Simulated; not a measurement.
# C₅H₆O: a spread of methods and bases, part 2 of 2

Gaussian basis; the settings change from run to run. Earlier steps stand in the parts before.

## Step 6: r2SCAN/6-31G*

Options: a grid of angular degree 11.

in.yaml reads:

```yaml
crystal:
  periodic: [false, false, false]
  atoms:
    - {symbol: C, position_ang: [-1.468280, -1.563218, -1.157726]}
    - {symbol: C, position_ang: [-0.637984, -1.275642, -0.340411]}
    - {symbol: C, position_ang: [0.353708, -0.915233, 0.652606]}
    - {symbol: C, position_ang: [0.565783, 0.585000, 0.873416]}
    - {symbol: C, position_ang: [0.322531, 1.498710, -0.287818]}
    - {symbol: O, position_ang: [0.947125, 0.972790, 1.945974]}
    - {symbol: H, position_ang: [-2.204434, -1.822743, -1.881309]}
    - {symbol: H, position_ang: [0.121127, -1.357523, 1.623880]}
    - {symbol: H, position_ang: [1.332128, -1.315426, 0.355492]}
    - {symbol: H, position_ang: [0.654771, 2.505050, -0.041859]}
    - {symbol: H, position_ang: [-0.744189, 1.503289, -0.527672]}
    - {symbol: H, position_ang: [0.834615, 1.129843, -1.180574]}
basis:
  gaussian: {orbitals: "6-31G*", final_grid: {core_spheres: 5, valence_spheres: 4, degree: 11}}
hamiltonian: {xc: {name: r2SCAN}}
```

Launch:

```console
dft run in.yaml --threads 4 --pin off --events-out ev --progress --plain --max-ram 10444MiB
```

Standard output:

```text
Functional definition: r2SCAN
  name "r2SCAN"
  cite "Furness, Kaplan, Ning, Perdew & Sun, J. Phys. Chem. Lett. 11, 8208 (2020) doi:10.1021/acs.jpclett.0c02405"
  cite "Furness, Kaplan, Ning, Perdew & Sun, J. Phys. Chem. Lett. 11, 9248 (2020) doi:10.1021/acs.jpclett.0c03077"
  parent r2scan
  parameter k0 = 0.174
  parameter k1 = 0.065
  parameter a1 = 4.9479
  exchange = r2scan_x(k0 = k0, k1 = k1, a1 = a1)
  correlation = r2scan_c
1218 factors; their error is unknown
mean field evaluation 1: about -7314.8946 eV, gradient 6.2e1 eV
mean field evaluation 2: about -7308.8468 eV, gradient 8.4e1 eV
mean field evaluation 4: about -7323.2609 eV, gradient 3.5e0 eV
mean field evaluation 8: about -7323.3556 eV, gradient 9.2e-1 eV
mean field evaluation 16: about -7323.2756 eV, gradient 2.2e-3 eV
mean field -7323.27560167 eV, -269.1254144670 hartree, gradient 2.9e-5 eV, S^2 0.000000; 0 other end points of the search recorded, 0 dependent functions left out
reference -7323.27561617 eV, -269.1254149998 hartree; 22, 22 occupied and 80, 80 virtual orbitals, 1218 factors
Total energy: -7323.27561617 eV, -269.1254149998 hartree
```

Run time: 0.45 s. Hardware: 4 threads of Intel Xeon 6975P-C, shared host.

## Step 7: SPW92/STO-3G

Options: a grid of angular degree 23.

in.yaml, as its differences from that of step 6:

```diff
@@ -16,3 +16,4 @@
 basis:
-  gaussian: {orbitals: "6-31G*", final_grid: {core_spheres: 5, valence_spheres: 4, degree: 11}}
-hamiltonian: {xc: {name: r2SCAN}}
+  gaussian: {orbitals: STO-3G, final_grid: {core_spheres: 8, valence_spheres: 7, degree: 23}}
+hamiltonian: {xc: {name: SPW92}}
+output: {forces: true}
```

The command is unchanged.

Standard output, cut to the lines that bear on the results:

```text
Functional definition: SPW92
  name "SPW92"
  cite "Dirac, Proc. Camb. Phil. Soc. 26, 376 (1930) doi:10.1017/S0305004100016108"
  cite "Slater, Phys. Rev. 81, 385 (1951) doi:10.1103/PhysRev.81.385"
  cite "Perdew & Wang, Phys. Rev. B 45, 13244 (1992) doi:10.1103/PhysRevB.45.13244"
[...]
507 factors; integrals over basis functions are off by at most 2.8e-5 eV
[...]
mean field -7169.71820392 eV, -263.4822841844 hartree, gradient 2.8e-5 eV, S^2 0.000000; 0 other end points of the search recorded, 0 dependent functions left out
[...]
reference -7169.71822299 eV, -263.4822848853 hartree; 22, 22 occupied and 14, 14 virtual orbitals, 507 factors
Total energy: -7169.71822299 eV, -263.4822848853 hartree
Atom 0 at    -1.468280    -1.563218    -1.157726 Å, force    -0.367647    -0.106222    -0.373818 eV/Å
Atom 1 at    -0.637984    -1.275642    -0.340411 Å, force     0.349611     0.136581     0.398264 eV/Å
Atom 2 at     0.353708    -0.915233     0.652606 Å, force    -0.018870    -0.848067    -0.439990 eV/Å
Atom 3 at     0.565783     0.585000     0.873416 Å, force    -0.921970    -0.822780    -2.537475 eV/Å
Atom 4 at     0.322531     1.498710    -0.287818 Å, force    -0.322252     0.197038    -1.101283 eV/Å
Atom 5 at     0.947125     0.972790     1.945974 Å, force     1.587907     1.725193     4.558571 eV/Å
Atom 6 at    -2.204434    -1.822743    -1.881309 Å, force    -0.580754    -0.198440    -0.577041 eV/Å
Atom 7 at     0.121127    -1.357523     1.623880 Å, force    -0.162473    -0.293125     0.570333 eV/Å
Atom 8 at     1.332128    -1.315426     0.355492 Å, force     0.493092    -0.270177    -0.171422 eV/Å
Atom 9 at     0.654771     2.505050    -0.041859 Å, force     0.125558     0.482933     0.033694 eV/Å
Atom 10 at    -0.744189     1.503289    -0.527672 Å, force    -0.444510     0.072914    -0.060252 eV/Å
Atom 11 at     0.834615     1.129843    -1.180574 Å, force     0.262310    -0.075849    -0.299580 eV/Å
Dipole moment:    -0.004551    -0.026603    -0.232859 e Å
```

Wall time 0.3 s (4 threads of Intel Xeon 6975P-C, shared host).

Largest force 5.126 eV/Å, dipole 1.13 D.

## Step 8: B3LYP5/def2-SVPD

This run has density fitting with def2-universal-jkfit, finite nuclei, the search for lower states set to light.

in.yaml, as its differences from that of step 7:

```diff
@@ -16,4 +16,4 @@
 basis:
-  gaussian: {orbitals: STO-3G, final_grid: {core_spheres: 8, valence_spheres: 7, degree: 23}}
-hamiltonian: {xc: {name: SPW92}}
-output: {forces: true}
+  gaussian: {orbitals: def2-SVPD, fitting: {mean_field: def2-universal-jkfit}, nuclear_model: gaussian}
+hamiltonian: {xc: {name: B3LYP5}}
+scf: {lower_state_search: light}
```

The command is unchanged.

Standard output, cut to the lines that bear on the results:

```text
Functional definition: B3LYP5
  name "B3LYP5"
  cite "Stephens, Devlin, Chabalowski & Frisch, J. Phys. Chem. 98, 11623 (1994) doi:10.1021/j100096a001"
  cite "Becke, Phys. Rev. A 38, 3098 (1988) doi:10.1103/PhysRevA.38.3098"
  cite "Lee, Yang & Parr, Phys. Rev. B 37, 785 (1988) doi:10.1103/PhysRevB.37.785"
  cite "Vosko, Wilk & Nusair, Can. J. Phys. 58, 1200 (1980) doi:10.1139/p80-159"
[...]
560 factors; integrals over basis functions are off by at most 2.3e-1 eV
[...]
mean field -7318.51689679 eV, -268.9505352882 hartree, gradient 3.5e-5 eV, S^2 0.000000; 0 other end points of the search recorded, 0 dependent functions left out
reference -7318.51718220 eV, -268.9505457768 hartree; 22, 22 occupied and 149, 149 virtual orbitals, 560 factors
Total energy: -7318.51718220 eV, -268.9505457768 hartree
```

Wall time 0.85 s (4 threads of Intel Xeon 6975P-C, shared host).

## Step 9: r2SCAN/STO-3G

Set apart from the defaults: D3(BJ) dispersion, high accuracy.

in.yaml, as its differences from that of step 8:

```diff
@@ -16,4 +16,5 @@
 basis:
-  gaussian: {orbitals: def2-SVPD, fitting: {mean_field: def2-universal-jkfit}, nuclear_model: gaussian}
-hamiltonian: {xc: {name: B3LYP5}}
-scf: {lower_state_search: light}
+  gaussian: {orbitals: STO-3G}
+hamiltonian: {xc: {name: r2SCAN}, dispersion: d3bj}
+accuracy: high
+output: {forces: true}
```

The command is unchanged.

Standard output, cut to the lines that bear on the results:

```text
Warning: the engine holds no damping parameters fitted to this dispersion correction and functional, so the run takes those fitted to r2scan beside the three-body term, which d3bj leaves out (hamiltonian.dispersion, under Limitations)
Functional definition: r2SCAN
  name "r2SCAN"
  cite "Furness, Kaplan, Ning, Perdew & Sun, J. Phys. Chem. Lett. 11, 8208 (2020) doi:10.1021/acs.jpclett.0c02405"
  cite "Furness, Kaplan, Ning, Perdew & Sun, J. Phys. Chem. Lett. 11, 9248 (2020) doi:10.1021/acs.jpclett.0c03077"
  parent r2scan
[...]
779 factors; integrals over basis functions are off by at most 6.0e-9 eV
[...]
mean field -7230.81043639 eV, -265.7273823181 hartree, gradient 7.3e-8 eV, S^2 0.000000; 0 other end points of the search recorded, 0 dependent functions left out
[...]
reference -7230.81043690 eV, -265.7273823368 hartree; 22, 22 occupied and 14, 14 virtual orbitals, 779 factors
Total energy: -7230.88239581 eV, -265.7300267778 hartree
Atom 0 at    -1.468280    -1.563218    -1.157726 Å, force     0.014672     0.018578     0.011333 eV/Å
Atom 1 at    -0.637984    -1.275642    -0.340411 Å, force    -0.502884    -0.191836    -0.429568 eV/Å
Atom 2 at     0.353708    -0.915233     0.652606 Å, force     0.314462    -1.120437    -0.110392 eV/Å
Atom 3 at     0.565783     0.585000     0.873416 Å, force    -0.851484    -0.781247    -2.247247 eV/Å
Atom 4 at     0.322531     1.498710    -0.287818 Å, force    -0.415312     0.505787    -1.475547 eV/Å
Atom 5 at     0.947125     0.972790     1.945974 Å, force     1.611013     1.765490     4.625324 eV/Å
Atom 6 at    -2.204434    -1.822743    -1.881309 Å, force    -0.433378    -0.145216    -0.433930 eV/Å
Atom 7 at     0.121127    -1.357523     1.623880 Å, force    -0.136765    -0.282532     0.486418 eV/Å
Atom 8 at     1.332128    -1.315426     0.355492 Å, force     0.416898    -0.266488    -0.142406 eV/Å
Atom 9 at     0.654771     2.505050    -0.041859 Å, force     0.090888     0.392911    -0.006463 eV/Å
Atom 10 at    -0.744189     1.503289    -0.527672 Å, force    -0.338610     0.116662    -0.046065 eV/Å
Atom 11 at     0.834615     1.129843    -1.180574 Å, force     0.230501    -0.011673    -0.231456 eV/Å
Dipole moment:    -0.018432    -0.034918    -0.245014 e Å
```

It took 1.4 s on 4 threads of Intel Xeon 6975P-C, shared host.

Largest force 5.206 eV/Å, dipole 1.19 D.

## Step 10: SPW92/def2-SVPD

This run has multiplicity 3, atoms shaken by 0.15 Å, the search for lower states set to full.

in.yaml reads:

```yaml
crystal:
  periodic: [false, false, false]
  atoms:
    - {symbol: C, position_ang: [-1.474027, -1.741534, -0.997726]}
    - {symbol: C, position_ang: [-0.787822, -1.461847, -0.408499]}
    - {symbol: C, position_ang: [0.567630, -0.878192, 0.667037]}
    - {symbol: C, position_ang: [0.609708, 0.481884, 1.125164]}
    - {symbol: C, position_ang: [0.246606, 1.194879, -0.375636]}
    - {symbol: O, position_ang: [0.887512, 0.893193, 2.193756]}
    - {symbol: H, position_ang: [-2.275541, -1.700748, -1.909268]}
    - {symbol: H, position_ang: [0.183366, -0.974929, 1.734689]}
    - {symbol: H, position_ang: [1.287786, -1.323230, 0.242199]}
    - {symbol: H, position_ang: [0.527830, 2.653566, -0.015385]}
    - {symbol: H, position_ang: [-0.843288, 1.247272, -0.532946]}
    - {symbol: H, position_ang: [0.837499, 1.568609, -1.364280]}
basis:
  gaussian: {orbitals: def2-SVPD}
magnetization: {spin_polarized: true, initial_magnetization: 2}
hamiltonian: {xc: {name: SPW92}}
scf: {lower_state_search: full}
```

The command is unchanged.

Standard output, cut to the lines that bear on the results:

```text
Functional definition: SPW92
  name "SPW92"
  cite "Dirac, Proc. Camb. Phil. Soc. 26, 376 (1930) doi:10.1017/S0305004100016108"
  cite "Slater, Phys. Rev. 81, 385 (1951) doi:10.1103/PhysRev.81.385"
  cite "Perdew & Wang, Phys. Rev. B 45, 13244 (1992) doi:10.1103/PhysRevB.45.13244"
[...]
1414 factors; their error is unknown
[...]
mean field -7242.29264399 eV, -266.1493456644 hartree, gradient 1.5e-5 eV, S^2 2.002139; 9 other end points of the search recorded, 0 dependent functions left out
reference -7242.29269554 eV, -266.1493475587 hartree; 23, 21 occupied and 148, 150 virtual orbitals, 1414 factors
Total energy: -7242.29269554 eV, -266.1493475587 hartree
```

It took 4.4 s on 4 threads of Intel Xeon 6975P-C, shared host; peak memory 0.53 GiB.

⟨S²⟩ 2.002.

## Step 11: The runs in one table

| level | charge | multiplicity | geometry | functions | energy (eV) | time |
| --- | --- | --- | --- | --- | --- | --- |
| wB97M-V/ANO-RCC-VTZP | 0 | 1 | relaxed | 264 | -7327.639 | 7.5 s |
| BHLYP/aug-pcseg-2 | 0 | 1 | shaken | 414 | -7326.285 | 6.5 s |
| BHLYP/pcseg-2 | 0 | 1 | shaken | 264 | -7315.019 | 3 s |
| B97M-V/def2-TZVPP | 0 | 1 | shaken | 270 | -7326.844 | 17 s |
| r2SCAN/6-31G* | 0 | 1 | relaxed | 102 | -7323.276 | 0.45 s |
| SPW92/STO-3G | 0 | 1 | relaxed | 36 | -7169.718 | 0.3 s |
| B3LYP5/def2-SVPD | 0 | 1 | relaxed | 171 | -7318.517 | 0.85 s |
| r2SCAN/STO-3G | 0 | 1 | relaxed | 36 | -7230.882 | 1.4 s |
| SPW92/def2-SVPD | 0 | 3 | shaken | 171 | -7242.293 | 4.4 s |

## Step 12: Results

This closing draws on all 2 parts.

| quantity | value |
| --- | --- |
| runs | 9 |
| quickest | SPW92/STO-3G, 0.3 s |
| slowest | B97M-V/def2-TZVPP, 17 s |
| spread of total energies, same state and geometry | 157.9 eV |
| dipole, same state and geometry | 1.13 to 1.19 D |

Run time spans a factor of 57, from SPW92/STO-3G to B97M-V/def2-TZVPP. The jobs differ in tasks and options as well as level. The totals spread over 158 eV; they can't be compared across methods or bases. 
